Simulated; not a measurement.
VN (rock salt, Fm-3m), DFT-PBE with PAW potentials, all energies at zero smearing, with the estimated change up to a 700 eV cutoff added, with one set of potentials and settings (totals compare only within such a set). Cell of 2 atoms (1 V, 1 N): -3298.359 eV.

```tsv
element	reference phase	E (eV/atom)
V	Im-3m, 1 atoms in the cell	-2912.4140
N	Pa-3, 8 atoms in the cell	-384.0325
```

Formation energy per atom, worked out: (-3298.359 − 1×(-2912.4140) − 1×(-384.0325))/2 = -0.956 eV/atom (-92 kJ per mol of atoms), at 0 K, without zero-point energy or fitted corrections.

Measured, for comparison: ΔH_f (eV/atom) -1.13 [room temperature; 298 K; as given in Rico Friedrich, Stefano Curtarolo, The Journal of Chemical Physics (2024), arXiv:2310.18187] against -0.96. The calculation is for a static lattice.

The cell was relaxed with PBE under the symmetry of its start. The workflow began spin-polarised and lost its moments. The volume moved by -21 % from the start of the relaxation. The references are the lowest solids computed at this level, not always the standard phases (solids in place of the gases).

Potentials: the later of the program's two PAW sets.
